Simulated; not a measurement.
According to HSE06 in a plane-wave PAW code, CdSe in the zinc blende structure (F-43m) relaxes to a = 6.144 Å. Se has 4 nearest neighbours from 2.66 Å (tetrahedral); Cd has 4 nearest neighbours from 2.66 Å (tetrahedral).

It is gapped at this level: 1.47 eV (direct). The valence maximum lies at Γ and the conduction minimum at Γ.

The bulk modulus is 50.4 GPa. Bader charges are Se -0.82, Cd +0.82 e.

Measured, for comparison: gap (eV) 1.77 [0 K or low temperature; as given in arXiv:1206.3780] against 1.47 (no spin–orbit coupling); a (Å) 6.077 [room temperature; as given in arXiv:1206.3780] against 6.144. The calculation is for a static lattice.

Symmetry was held in the HSE06 relaxation. The hybrid was solved on a coarse mesh, the path and, where they were found, the r²SCAN edge points; its band edges are the extreme levels among these. Scalar-relativistic: spin–orbit coupling is off unless named, which matters more the heavier the elements.

Potentials: the later of the program's two PAW sets.
